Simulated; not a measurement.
HfO2 (P2₁/c, No. 14) was calculated with PBE-D3(BJ) (plane waves, PAW).

Numerical settings: plane-wave cutoff 520 eV, 8×8×8 k mesh, Fermi–Dirac smearing 0.01 eV, scalar-relativistic PAW data made under PBE.

Response to compression and expansion:

Shape and atoms are relaxed at each volume.

| V (Å³/atom) | P (GPa) | direct gap at Γ (eV) | smallest gap on the k mesh (eV) |
|---|---|---|---|
| 11.167 | 6.60 | 4.555 | 4.302 |
| 11.400 | 3.36 | 4.492 | 4.124 |
| 11.632 | -0.01 | 4.500 | 4.044 |
| 11.865 | -3.65 | 4.538 | 4.043 |
| 12.098 | -7.17 | 4.558 | 4.057 |

The fundamental gap (4.04 eV at the equilibrium volume, with added k points) lies elsewhere than Γ–Γ.

Measured, for comparison: band gap 5.7 eV (temperature not stated, not corrected to a static lattice, sources range from 5.70 to 5.84; as tabulated in Choudhary et al. (2018), arXiv:1804.01032).

Note: this is monoclinic (baddeleyite-type) hafnia, the stable phase at ambient conditions. Its symmetry was kept at every volume.

Spin–orbit coupling is not included.

The program is a quantum-chemistry and plane-wave code.
